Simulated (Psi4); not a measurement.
# A workflow on C3H3NO (isoxazole)

Wanted: a structure relaxation (SVWN-RPA/pcseg-1), then the harmonic vibrations, then the excited states (TD-SVWN-RPA/pcseg-1) of C3H3NO (isoxazole). 

The calculation is run with Psi4 1.11.

**Experimental background.**

From NIST CCCBDB, for the gas: dipole moment 2.9 D.

The results are compared with them further down.

## 1. The system as given

C3H3NO: 8 atoms, total charge 0, spin state singlet. As SMILES, `c1cnoc1`. The shape is that of a PBE0-D4/def2-TZVP optimisation. The run starts from this shape.

Bond lengths: C1–C2 1.416 Å, C2–N3 1.302 Å, N3–O4 1.373 Å, C1–C5 1.352 Å, O4–C5 1.333 Å, C1–H6 1.076 Å, C2–H7 1.080 Å, C5–H8 1.079 Å. Some angles: C1–C2–N3 112.0°, C2–C1–C5 102.7°, C2–N3–O4 105.7°, N3–O4–C5 109.2°, C1–C5–O4 110.4°, C1–C2–H7 129.0°, N3–C2–H7 119.0°, C2–C1–H6 128.9°, C5–C1–H6 128.4°, C1–C5–H8 133.5°.

## 2. A geometry optimisation at SVWN-RPA/pcseg-1 (density fitting) (run 1)

File job.dat:

```
memory 1600 MB

molecule mol {
  0 1
  C     -0.448560     0.323920     0.550530
  C      0.930390     0.004240     0.565420
  N      1.319760    -0.531700    -0.555820
  O      0.201800    -0.582400    -1.350410
  C     -0.833500    -0.073710    -0.683040
  H     -1.046700     0.771910     1.325180
  H      1.652480     0.146850     1.356160
  H     -1.775670    -0.059120    -1.208020
}

set globals {
  basis pcseg-1
  geom_maxiter 60
}

E, wfn = optimize('svwn', return_wfn=True)
print_variables()
```

Run with:

```sh
$ psi4 job.dat job.out -n 1
```

job.out:

```text
[...]
  Running in c1 symmetry.
[...]
  Nuclear repulsion =  163.234937886491196
[...]
  Multiplicity = 1
[...]
  Nalpha       = 18
  Nbeta        = 18
[...]
    Number of basis functions: 85
[...]
   @DF-RKS iter   1:  -244.27531401185891    2.70720e-01   9.86041e-03 DIIS/ADIIS
[...]
   @DF-RKS iter   8:  -244.67474975408444   -1.81899e-12   4.28432e-09 DIIS
[...]
  @DF-RKS Final Energy:  -244.67474975408444
   => Energetics <=
    Nuclear Repulsion Energy =            162.6651314871602096
    One-Electron Energy =                -654.8257880272982447
    Two-Electron Energy =                 278.9475514095322524
    DFT Exchange-Correlation Energy =     -31.4616446234786800
    Empirical Dispersion Energy =           0.0000000000000000
    VV10 Nonlocal Energy =                  0.0000000000000000
    Total Energy =                       -244.6747497540844449
[...]
  -Total Gradient:
     Atom            X                  Y                   Z
    ------   -----------------  -----------------  -----------------
       1        0.000033112562     0.000033003003     0.000001561306
       2       -0.000019481660     0.000082799591    -0.000002857119
       3        0.000050593150    -0.000175939907     0.000108684316
       4       -0.000064566800     0.000218511885    -0.000109928295
       5       -0.000014748086    -0.000152934885     0.000015189614
       6        0.000011020717     0.000004071790    -0.000002142533
       7       -0.000005952135     0.000009220524    -0.000002910530
       8        0.000005816231    -0.000014101481     0.000002462898
[...]
```

The script printed:

```text
Optimizer: Optimization complete!
```

It took 19 s on 1 thread of Intel Xeon Platinum 8559C (Emerald Rapids), shared host; peak memory 0.39 GiB.

Step by step:

```tsv
step	energy from the first frame kept (eV)	largest force (eV/Å)
0	0.0000	0.6103
1	-0.0168	0.1724
2	-0.0171	0.0505
3	-0.0172	0.0236
4	-0.0172	0.0130
```

After the run. Bond lengths: C1–C2 1.412 Å, C2–N3 1.312 Å, N3–O4 1.372 Å, C1–C5 1.360 Å, O4–C5 1.336 Å, C1–H6 1.092 Å, C2–H7 1.095 Å, C5–H8 1.094 Å. Some angles: C1–C2–N3 112.2°, C2–C1–C5 102.9°, C2–N3–O4 105.4°, N3–O4–C5 109.6°, C1–C5–O4 110.0°, C1–C2–H7 129.2°, N3–C2–H7 118.6°, C2–C1–H6 128.8°, C5–C1–H6 128.3°, C1–C5–H8 134.3°.

## 3. The harmonic vibrations at SVWN-RPA/pcseg-1 (density fitting) (run 2)

File input.dat:

```
memory 1600 MB

molecule {
  0 1
  C     -0.84343201     0.61415154     1.04766983
  C      1.75530046     0.01090939     1.07410521
  N      2.49957854    -1.01023058    -1.05814081
  O      0.38288686    -1.10016076    -2.55313905
  C     -1.58408371    -0.13916888    -1.29456255
  H     -1.98709804     1.47320970     2.53513752
  H      3.14658675     0.27961900     2.58314790
  H     -3.38125672    -0.11919070    -2.31497497
  units au
}

set t 400.0
set rotational_symmetry_number 1

freq("svwn/pcseg-1")
```

Run with:

```sh
$ psi4 -n 1 input.dat output.dat
```

output.dat:

```text
[...]
  Running in c1 symmetry.
[...]
  Nuclear repulsion =  162.665152678299336
[...]
  Multiplicity = 1
[...]
  Nalpha       = 18
  Nbeta        = 18
[...]
    Number of basis functions: 85
[...]
   @DF-RKS iter   1:  -244.27914378404063    2.40020e-01   9.80630e-03 ADIIS/DIIS
[...]
  -Total Gradient:
     Atom            X                  Y                   Z
    ------   -----------------  -----------------  -----------------
       1        0.000033340785     0.000033289381     0.000002014662
       2       -0.000019664421     0.000082419758    -0.000003523932
       3        0.000050247204    -0.000175599622     0.000109237553
       4       -0.000064423652     0.000218545883    -0.000109888111
       5       -0.000014726189    -0.000153140458     0.000014938916
       6        0.000011137263     0.000003971966    -0.000002286442
       7       -0.000005943364     0.000009235757    -0.000002937279
       8        0.000005826713    -0.000014092612     0.000002503443
[...]
   @DF-RKS iter  13:  -244.67474975398355   -1.16529e-12   2.01806e-09 DIIS
[...]
  @DF-RKS Final Energy:  -244.67474975398355
   => Energetics <=
    Nuclear Repulsion Energy =            162.6651526782993358
    One-Electron Energy =                -654.8258300931375970
    Two-Electron Energy =                 278.9475730374358591
    DFT Exchange-Correlation Energy =     -31.4616453765811670
    Empirical Dispersion Energy =           0.0000000000000000
    VV10 Nonlocal Energy =                  0.0000000000000000
    Total Energy =                       -244.6747497539835479
[...]
  ==> Harmonic Vibrational Analysis <==
[...]
  Freq [cm^-1]                 611.9272            653.7467            746.1622
[...]
  Freq [cm^-1]                 828.0463            867.9852            902.7868
[...]
```

Standard output:

```text
Warning: used thermodynamics relations inappropriate for low-frequency modes: ['611.9272']
```

It took 90 s on 1 thread of Intel Xeon Platinum 8559C (Emerald Rapids), shared host; peak memory 0.41 GiB.

## 4. The vertical excitations at TD-SVWN-RPA/pcseg-1 (density fitting, save jk yes) (run 3)

File run.py:

```python
import psi4

psi4.set_memory('1600 MB')
psi4.set_num_threads(1)
psi4.set_output_file('run.log', False)

molecule = psi4.geometry("""
0 1
C     -0.446325     0.324995     0.554403
C      0.928865     0.005773     0.568392
N      1.322720    -0.534591    -0.559944
O      0.202615    -0.582180    -1.351063
C     -0.838261    -0.073645    -0.685053
H     -1.051527     0.779589     1.341537
H      1.665102     0.147968     1.366943
H     -1.789284    -0.063073    -1.225032
units angstrom
symmetry c1
""")

psi4.set_options(dict(basis='pcseg-1', reference='rks', save_jk=True))

from psi4.driver.procrouting.response.scf_response import tdscf_excitations
e, wfn = psi4.energy("svwn", molecule=molecule, return_wfn=True)
states = tdscf_excitations(wfn, states=6, tda=False)
for k, s in enumerate(states, 1):
    print(f"root {k}: {s['EXCITATION ENERGY'] * 27.211386:.4f} eV  f = {s['OSCILLATOR STRENGTH (LEN)']:.4f}  {s['SYMMETRY']}")
print(f'total energy {e:.8f} hartree = {e * 27.211386:.5f} eV')
for k, v in sorted(psi4.core.scalar_variables().items()):
    print(f'{k:45s} {v:18.10f}')
```

Run with:

```sh
$ python run.py
```

run.log:

```text
[...]
  Running in c1 symmetry.
[...]
  Nuclear repulsion =  162.665152656007052
[...]
  Multiplicity = 1
[...]
  Nalpha       = 18
  Nbeta        = 18
[...]
    Number of basis functions: 85
[...]
   @DF-RKS iter   1:  -244.27914378515567    2.40020e-01   9.80630e-03 DIIS/ADIIS
[...]
   @DF-RKS iter  11:  -244.67474975428360   -5.20859e-09   1.14932e-07 DIIS
[...]
  @DF-RKS Final Energy:  -244.67474975428360
   => Energetics <=
    Nuclear Repulsion Energy =            162.6651526560070522
    One-Electron Energy =                -654.8258491217977735
    Two-Electron Energy =                 278.9475927668958661
    DFT Exchange-Correlation Energy =     -31.4616460553887762
    Empirical Dispersion Energy =           0.0000000000000000
    VV10 Nonlocal Energy =                  0.0000000000000000
    Total Energy =                       -244.6747497542835958
[...]
 Multipole Moments:
 ------------------------------------------------------------------------------------
     Multipole            Electronic (a.u.)      Nuclear  (a.u.)        Total (a.u.)
 ------------------------------------------------------------------------------------
 L = 1.  Multiply by 2.5417464519 to convert [e a0] to [Debye]
 Dipole X            :          0.9119398           -1.7700654           -0.8581257
 Dipole Y            :         -0.8695999            1.3327714            0.4631715
 Dipole Z            :         -1.6532044            2.3115277            0.6583233
 Magnitude           :                                                    1.1765615
[...]
                                    Excitation Energy         Total Energy        Oscillator Strength             Rotatory Strength
[...]
Excited State    1 (1 A):   0.22136 au   205.83 nm f = 0.0049
[...]
Excited State    3 (1 A):   0.25762 au   176.86 nm f = 0.0502
[...]
```

Standard output:

```text
root 1: 6.0236 eV  f = 0.0049  A
root 2: 6.5826 eV  f = 0.0707  A
root 3: 7.0103 eV  f = 0.0502  A
root 4: 7.5674 eV  f = 0.0045  A
root 5: 7.9027 eV  f = 0.0046  A
root 6: 8.2464 eV  f = 0.0116  A
total energy -244.67474975 hartree = -6657.93906 eV
CURRENT ENERGY                                   -244.6747497543
CURRENT REFERENCE ENERGY                         -244.6747497543
DD SOLVATION ENERGY                                 0.0000000000
DFT FUNCTIONAL TOTAL ENERGY                      -244.6747497543
DFT TOTAL ENERGY                                 -244.6747497543
DFT VV10 ENERGY                                     0.0000000000
DFT XC ENERGY                                     -31.4616460554
GRID ELECTRONS ALPHA                               18.0000035907
GRID ELECTRONS BETA                                18.0000035907
GRID ELECTRONS TOTAL                               36.0000071814
NUCLEAR REPULSION ENERGY                          162.6651526560
ONE-ELECTRON ENERGY                              -654.8258491218
PCM POLARIZATION ENERGY                             0.0000000000
PE ENERGY                                           0.0000000000
SCF ITERATION ENERGY                             -244.6747497543
SCF ITERATIONS                                     11.0000000000
SCF TOTAL ENERGY                                 -244.6747497543
TWO-ELECTRON ENERGY                               278.9475927669
XC GRID RADIAL POINTS                              75.0000000000
XC GRID SPHERICAL POINTS                          302.0000000000
XC GRID TOTAL POINTS                           171156.0000000000
```

It took 23 s on 1 thread of Intel Xeon Platinum 8559C (Emerald Rapids), shared host; peak memory 0.34 GiB.

The roots found:

```tsv
excited state	energy (eV)	strength	label
1	6.024	0.0049	A 1
2	6.583	0.0707	A 1
3	7.010	0.0502	A 1
4	7.567	0.0045	A 1
5	7.903	0.0046	A 1
6	8.246	0.0116	A 1
```

## 5. Outcome

| quantity | value |
| --- | --- |
| run 1, SVWN-RPA/pcseg-1: total energy at the end | -244.67475 Eh |
| run 1, SVWN-RPA/pcseg-1: dipole moment | 2.99 D |
| run 1, SVWN-RPA/pcseg-1: HOMO energy | -7.49 eV |
| run 1, SVWN-RPA/pcseg-1: LUMO energy | -2.24 eV |
| run 1, SVWN-RPA/pcseg-1: HOMO–LUMO gap | 5.25 eV |
| run 2, SVWN-RPA/pcseg-1: lowest harmonic wavenumber | 612 cm⁻¹ |
| run 2, SVWN-RPA/pcseg-1: highest harmonic wavenumber | 3227 cm⁻¹ |
| run 2, SVWN-RPA/pcseg-1: zero-point energy | 149.3 kJ/mol |
| run 2, SVWN-RPA/pcseg-1: ideal-gas entropy at 400 K (symmetry number 1 as used) | 69.7 cal/(mol K) |
| run 3, TD-SVWN-RPA/pcseg-1: ground-state or mean-field energy | -244.67475 Eh |
| run 3, TD-SVWN-RPA/pcseg-1: dipole moment (SVWN-RPA Kohn–Sham density) | 2.99 D |
| run 3, TD-SVWN-RPA/pcseg-1: HOMO energy (SVWN-RPA Kohn–Sham orbitals) | -7.49 eV |
| run 3, TD-SVWN-RPA/pcseg-1: LUMO energy (SVWN-RPA Kohn–Sham orbitals) | -2.24 eV |
| run 3, TD-SVWN-RPA/pcseg-1: HOMO–LUMO gap (SVWN-RPA Kohn–Sham orbitals) | 5.25 eV |
| run 3, TD-SVWN-RPA/pcseg-1: lowest excitation energy | 6.02 eV |

The optimisation (run 1, SVWN-RPA/pcseg-1) took 5 steps and changed the energy by -0.017 eV. All 18 modes (run 2, SVWN-RPA/pcseg-1) are real, so the shape is a minimum at this level. At SVWN-RPA/pcseg-1: Experiment gives 2.90 D for the dipole moment (NIST CCCBDB), so the computed value is 0.09 D (3 %) too high. The brightest of the 6 transitions from the ground state lies at 6.58 eV (188 nm, f = 0.071); the lowest, at 6.02 eV, has f = 0.005. The basis has no diffuse functions, so Rydberg states are missing or pushed up, and the true lowest state may lie lower. Roots above 7.5 eV lie over the negative of the HOMO energy, where those of Rydberg kind are poorly described; valence roots are less touched.
